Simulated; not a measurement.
Task: PbO$_{2}$ (rutile, P4_2/mnm) is relaxed with PBE in a plane-wave PAW code. What lattice parameters of the conventional cell result?

Result: a = 5.082 Å, c = 3.444 Å.

Task: Give the free coordinates with the occupied sites.

Result: In one choice of origin and axes:

| atom | site | symmetry | x | y | z |
|---|---|---|---|---|---|
| Pb | 2a | m.mm | 0.0000 | 0.0000 | 0.0000 |
| O | 4f | m.2m | 0.3080 | 0.3080 | 0.0000 |

Task: Is it a metal or does it have a gap at this level?

Result: No gap at this level.

Measured, for comparison: a (Å) 4.958 [room temperature; as given in Zenji Hiroi, Progress in Solid State Chemistry (2015), arXiv:1503.02262] against 5.082; c (Å) 3.388 [room temperature; as given in Zenji Hiroi, Progress in Solid State Chemistry (2015), arXiv:1503.02262] against 3.444. The calculation is for a static lattice.

Symmetry was held in the PBE relaxation. Spin–orbit coupling is left out wherever it is not named.

Potentials: the later of the program's two PAW sets.
